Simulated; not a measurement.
W, first-principles data

W:
```xyz
1
Lattice="-1.5773 1.5773 1.5773 1.5773 -1.5773 1.5773 1.5773 1.5773 -1.5773" Properties=species:S:1:pos:R:3 pbc="T T T"
W      0.0000     0.0000     0.0000
```

Space group Im-3m (No. 229), bcc (W type); conventional cell a = b = c = 3.1545 Å, α = β = γ = 90.00°.

Method: DFT-PBEsol with PAW potentials. Geometry: relaxed at this level of theory. Other levels are named where they apply.

**Cell and energy**

- Volume per atom = 15.70 Å³
- Density = 19.45 g/cm³

**Electronic structure**

- Electronic character: metallic (no gap)
- Density of states at the Fermi level: 0.42 states/eV per atom (mean over ±0.08 eV)
- Gap with spin–orbit coupling: none (metallic)

**Mechanics**

- Bulk modulus (Birch–Murnaghan fit): 324 GPa
- Pressure derivative B′: 4.1
- Elastic constants (relaxed ions, GPa): C11 = 548, C12 = 211, C44 = 150
- Mechanical stability: stable (all eigenvalues of C positive)
- Hill bulk and shear moduli: 323 and 157 GPa
- Young's modulus: 405 GPa
- Poisson's ratio: 0.29
- Debye temperature from the elastic constants: 377 K

Measured values beside these (the calculation is for a static lattice, so differences also hold thermal and zero-point effects unless the basis says static lattice):

```tsv
quantity	measured	PBEsol	basis and source
a (Å)	3.160	3.155	static lattice; 0 K; static lattice: zero-point anharmonic expansion removed; as given in Daniel Mejia-Rodriguez, S. B. Trickey, Physical review. B. (2018), arXiv:1807.09216
B₀ (GPa)	312	324	static lattice; 0 K; zero-point energy and finite temperature contributions removed; as given in Vázquez-Parga, Fernández-Martínez, Viñes, J. Chem. Theory Comput. (2023), doi:10.1021/acs.jctc.3c00612
C11 (GPa)	533	548	0 K or low temperature; 0 K; extrapolated to 0 K; zero-point effects included; as given in Rui Wang, Xiaoxiao Ma, Linfeng Zhang et al., Physical Review Materials (2022), arXiv:2209.12322
C12 (GPa)	205	211	0 K or low temperature; 0 K; extrapolated to 0 K; zero-point effects included; as given in Rui Wang, Xiaoxiao Ma, Linfeng Zhang et al., Physical Review Materials (2022), arXiv:2209.12322
C44 (GPa)	163	150	0 K or low temperature; 0 K; extrapolated to 0 K; zero-point effects included; as given in Rui Wang, Xiaoxiao Ma, Linfeng Zhang et al., Physical Review Materials (2022), arXiv:2209.12322
```

The PBEsol relaxation kept the symmetry of its start. No spin polarisation was allowed. As this level gives no gap, shear constants depend on the k-mesh and smearing (Fermi–Dirac, 0.1 eV here). Spin–orbit coupling is left out wherever it is not named.

Potentials: the earlier of the program's two PAW sets. The files were generated under PBE; for other functionals the program regenerates the frozen cores, and for LDA and PBEsol the local potential too.
